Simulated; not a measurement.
According to LDA (plane waves, PAW), CeO2 in the fluorite structure (Fm-3m) relaxes to a = 5.359 Å. Ce has 8 nearest neighbours from 2.32 Å (cubic); O has 4 nearest neighbours from 2.32 Å (tetrahedral). Against the elements it lies at -3.58 eV/atom, with no fitted shifts.

It is gapped at this level: 2.02 eV (indirect). The valence maximum lies on the K–Γ line, 28 % of the way from K and the conduction minimum at L (4 equivalent valleys). Electrons at the band edge weigh 1.2, 10, 10 mₑ (principal values). The hole mass is 1.1, 1.2, 1.9 mₑ (principal values).

The bulk modulus is 206 GPa. The relaxed-ion elastic constants in GPa are C11 = 377, C12 = 121, C44 = 67.9. The elastic constants imply a Debye temperature near 490 K. Perturbation theory gives ε∞ = 7.72. Letting the ions move raises it to ε0 = 26.7. Born charges are Ce +5.77, O -2.88 e. The phonon dispersion is stable (no imaginary branch). Without the LO–TO term the highest mode at Γ lies at 447 cm⁻¹.

Measured, for comparison: a (Å) 5.391 [0 K or low temperature; 0 K; as given in arXiv:2411.06536] against 5.359; B₀ (GPa) 220 [room temperature; as given in High Pressure Brillouin Spectroscopy and X-ray Diffraction of Cerium Dioxide, PMC8269805] against 206; ε∞ 5.31 [temperature not stated; as given in Toward a consistent prediction of defect chemistry in CeO2 (PMC9835833)] against 7.72. The calculation is for a static lattice.

The LDA relaxation kept the symmetry of its start. The run is not spin-polarised. The 4f shell is in the valence. No Hubbard U is applied. The references are the lowest solids computed at this level, not always the standard phases (solids in place of the gases). Scalar-relativistic: spin–orbit coupling is off unless named, which matters more the heavier the elements.

Potentials: the later of the program's two PAW sets.
